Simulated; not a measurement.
Question: KTaO$_{3}$ (cubic perovskite, Pm-3m) is relaxed with DFT-PBE with PAW potentials. What lattice parameters of the conventional cell result?

Answer: a = 4.024 Å.

Question: Is it a metal or does it have a gap at this level?

Answer: A gap of 2.16 eV, indirect.

Measured, for comparison: gap (eV) 3.64 [indirect; temperature not stated; as given in Burak Himmetoglu, Anderson Janotti, Journal of Physics Condensed Matter (2016), arXiv:1601.06205] against 2.16. The calculation is for a static lattice.

The cell was relaxed with PBE under the symmetry of its start. At this level the phase is dynamically unstable (imaginary phonons). No spin polarisation was allowed. Scalar-relativistic: spin–orbit coupling is off unless named, which matters more the heavier the elements.

Potentials: the later of the program's two PAW sets.
